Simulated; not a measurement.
According to LDA (plane waves, PAW), CdTe in the zinc blende structure (F-43m) relaxes to a = 6.409 Å. Te has 4 nearest neighbours from 2.78 Å (tetrahedral); Cd has 4 nearest neighbours from 2.78 Å (tetrahedral). Its formation energy from the elements is -0.36 eV/atom, with no fitted shifts.

The Kohn–Sham gap is 0.61 eV (direct). The valence maximum lies at Γ and the conduction minimum at Γ. The electron mass is 0.050 mₑ (isotropic).

An equation-of-state fit gives a bulk modulus of 46.2 GPa. The relaxed-ion elastic constants in GPa are C11 = 58.5, C12 = 40.1, C44 = 21.6. The elastic constants imply a Debye temperature near 166 K. Without the LO–TO term the highest mode at Γ lies at 148 cm^-1.

Measured, for comparison: gap (eV) 1.63 [direct; static lattice; as given in Anna Miglio, Véronique Brousseau-Couture, Emile Godbout et al., npj Computational Materials (2020), arXiv:2011.12765] against 0.61 (no spin–orbit coupling); a (Å) 6.480 [room temperature; as given in M J Lucero, T M Henderson, G E Scuseria, Journal of Physics Condensed Matter (2012), arXiv:1111.4515] against 6.409; B₀ (GPa) 43.7 [room temperature; as given in arXiv:2303.01780] against 46.2. The calculation is for a static lattice.

Symmetry was held in the LDA relaxation; of distortions, only those at the zone centre were tested. The references are the lowest solids computed at this level, not always the standard phases. Spin–orbit coupling is left out wherever it is not named.

Potentials: the later of the program's two PAW sets.
